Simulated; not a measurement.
System: chalcopyrite CuGaSe2. Method: rVV10 (plane waves, PAW).

Numerical settings: plane-wave cutoff 520 eV, 8×8×8 k mesh, Fermi–Dirac smearing 0.01 eV, no spin polarisation, scalar-relativistic PAW data made under PBE.

The volume is varied about equilibrium (c/a is free and barely changes):

Shape and atoms are relaxed at each volume.

```csv
V (Å³/atom),P (GPa),direct gap at Γ (eV)
22.087,2.68,0.067
22.547,1.26,0.094
23.007,0.00,0.093
23.468,-1.13,0.092
23.928,-2.13,0.091
```

The gap at Γ does not follow one straight line over these volumes. Its size and its near-constancy at the larger volumes suggest that rVV10 inverts the bands at Γ: the s-like state that should form the conduction band edge probably lies among the valence states. The values are then splittings between those states, not the fundamental gap that is measured.

Measured, for comparison: band gap 1.67 eV (temperature not stated, no zero-point or thermal correction, direct or pseudo-direct at Γ; as tabulated in Ghosh et al. (2024), arXiv:2401.16805).

Spin–orbit coupling is not included; it can close the smallest gap at equilibrium, which is indirect and 0.06 eV wide.
